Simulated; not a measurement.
For zinc-blende HgTe, PBE+SOC (PAW) gives:

lattice constant a: 6.629 Å
bulk modulus B0: 34.7 GPa
band gap at the measured cell: 0.00 eV

### Question
What does HSE06 (plane waves, PAW) give for the same quantities?

### Answer

- lattice constant a: 6.564 Å (decreases by 1.0 %)
- bulk modulus: 40.5 GPa (increases by 17 %)
- band gap at the measured cell: 0.01 eV (about the smearing width of 0.01 eV, so not told apart from zero; run without spin–orbit coupling)

For comparison: lattice constant a 6.46 Å (measured, room temperature, not corrected to a static lattice; as tabulated in Cava et al. (2013), arXiv:1302.1059); bulk modulus 42.3 GPa (measured, temperature not stated, not corrected to a static lattice; as tabulated in Toher et al. (2017), arXiv:1611.05714).

Changes are worked out from the printed values.

Unless a cell is named, each level is at its own relaxed cell (PBE+SOC 36.41, HSE06 35.36 Å³/atom).

Levels without +SOC leave out spin–orbit coupling, which shifts energies and cells of such heavy elements.

Levels without +SOC have no spin–orbit coupling; where heavier elements are present it shifts gaps, mostly down, and can invert bands. A gap of zero means that the bands touch or overlap. Density-functional gaps are differences of (generalised) Kohn–Sham levels.

Caveats: the run warned that the count of filled bands differs between k points (HSE06). The program's density-functional and Hartree–Fock values are scalar-relativistic unless marked +SOC, with PAW data made under PBE.
